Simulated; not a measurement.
With plane-wave PAW LDA, RuO2 in the rutile structure (P4_2/mnm) relaxes to a = 4.426 Å, c = 3.074 Å. Ru has 6 nearest neighbours from 1.92 Å (octahedral); O has 3 nearest neighbours from 1.92 Å (trigonal planar). Its formation energy from the elements is -1.20 eV/atom, with no fitted shifts.

Electronic character: metallic (no gap).

The bulk modulus is 2990 kbar. The highest mode at Γ lies at 91.2 meV.

Measured, for comparison: a (Å) 4.497 [room temperature; as given in Zenji Hiroi, Progress in Solid State Chemistry (2015), arXiv:1503.02262] against 4.426; c (Å) 3.105 [room temperature; as given in Zenji Hiroi, Progress in Solid State Chemistry (2015), arXiv:1503.02262] against 3.074; B₀ (GPa) 270 [room temperature; as given in YANLING LI, ZHI ZENG, International Journal of Modern Physics C (2008), arXiv:0807.3251] against 299. The calculation is for a static lattice.

The cell was relaxed with LDA under the symmetry of its start; of distortions, only those at the zone centre were tested. The run is not spin-polarised. The references are the lowest solids computed at this level, not always the standard phases (solids in place of the gases). Spin–orbit coupling is left out wherever it is not named.

Potentials: the later of the program's two PAW sets.
